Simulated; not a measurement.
## Property card for SnTe

SnTe:
Space group Fm-3m (No. 225); a = 6.374 Å, b = 6.374 Å, c = 6.374 Å, α = 90.00°, β = 90.00°, γ = 90.00°

| atom | site | symmetry | x | y | z |
|---|---|---|---|---|---|
| Te | 4a | m-3m | 0.0000 | 0.0000 | 0.0000 |
| Sn | 4b | m-3m | 0.5000 | 0.5000 | 0.5000 |
(The calculation used a cell of 2 atoms; values per cell refer to that cell.)

Space group Fm-3m (No. 225), rock salt; conventional cell a = b = c = 6.3742 Å, α = β = γ = 90.00°.

Method: plane-wave PAW r²SCAN. Geometry: relaxed at this level of theory. Other levels are named where they apply.

### Cell and energy

* **Volume per atom**: 32.37 Å³
* **Density**: 6.32 g/cm³
* **Formation energy from the elements (no fitted shifts)**: -0.26 eV/atom

### Electronic structure

Band gap: 0.14 eV (direct)
Valence-band maximum: at L
Conduction-band minimum: at L (4 equivalent valleys)
Electron effective mass: 0.065, 0.12, 0.12 mₑ (principal values)
Hole effective mass: 0.018, 0.018, 0.068 mₑ (principal values)
HSE06 gap on the r²SCAN cell: 0.25 eV
Gap with spin–orbit coupling: 0.09 eV
Z2 indices of the occupied bands with spin–orbit coupling: 0;(000)

### Mechanics

- Bulk modulus (Birch–Murnaghan fit): 43.8 GPa
- Pressure derivative B′: 4.1
- Elastic constants (relaxed ions, GPa): C11 = 126, C12 = 3.7, C44 = 18.4
- Mechanical stability: stable (all eigenvalues of C positive)
- Hill bulk and shear moduli: 44.5 and 30.5 GPa
- Young's modulus: 74.6 GPa
- Poisson's ratio: 0.22
- Debye temperature from the elastic constants: 227 K

### Phonons

* **Zone-centre stability**: unstable, softest mode 63i cm⁻¹

### Charges

- Bader charges: Te -0.70, Sn +0.70 e

Measured values beside these (the calculation is for a static lattice, so differences also hold thermal and zero-point effects unless the basis says static lattice):

```tsv
quantity	measured	r²SCAN	basis and source
gap (eV)	0.30	0.14 (0.09 with spin–orbit coupling); HSE06 0.25	bulk gap, ARPES or transport; rounded; 0 K or low temperature; 4 K; as given in Yoichi Ando, Journal of the Physical Society of Japan (2013), arXiv:1304.5693
a (Å)	6.316	6.374	room temperature; as given in Ayanesh Maiti, Ankita Singh, Kartik K. Iyer et al., Applied Physics Letters (2022), arXiv:2109.01420
B₀ (GPa)	37.8	43.8	temperature not stated; as given in Cormac Toher, Corey Oses, Jose J. Plata et al., Physical Review Materials (2017), arXiv:1611.05714
K_Hill (GPa)	37.8	44.5	temperature not stated; as given in Cormac Toher, Corey Oses, Jose J. Plata et al., Physical Review Materials (2017), arXiv:1611.05714
G_Hill (GPa)	20.8	30.5	temperature not stated; as given in Cormac Toher, Corey Oses, Jose J. Plata et al., Physical Review Materials (2017), arXiv:1611.05714
C11 (GPa)	109	126	temperature not stated; as given in arXiv:1811.08464
C12 (GPa)	2.1	3.7	temperature not stated; as given in arXiv:1811.08464
C44 (GPa)	9.7	18.4	temperature not stated; as given in arXiv:1811.08464
ΔH_f (eV/atom)	-0.31	-0.26	room temperature; 298 K; as given in Amanda Wang, Ryan Kingsbury, Matthew McDermott et al., Scientific Reports (2021), doi:10.1038/s41598-021-94550-5
```

Symmetry was held in the r²SCAN relaxation. The references are the lowest solids computed at this level, not always the standard phases. Scalar-relativistic: spin–orbit coupling is off unless named, which matters more the heavier the elements.

Potentials: the later of the program's two PAW sets.
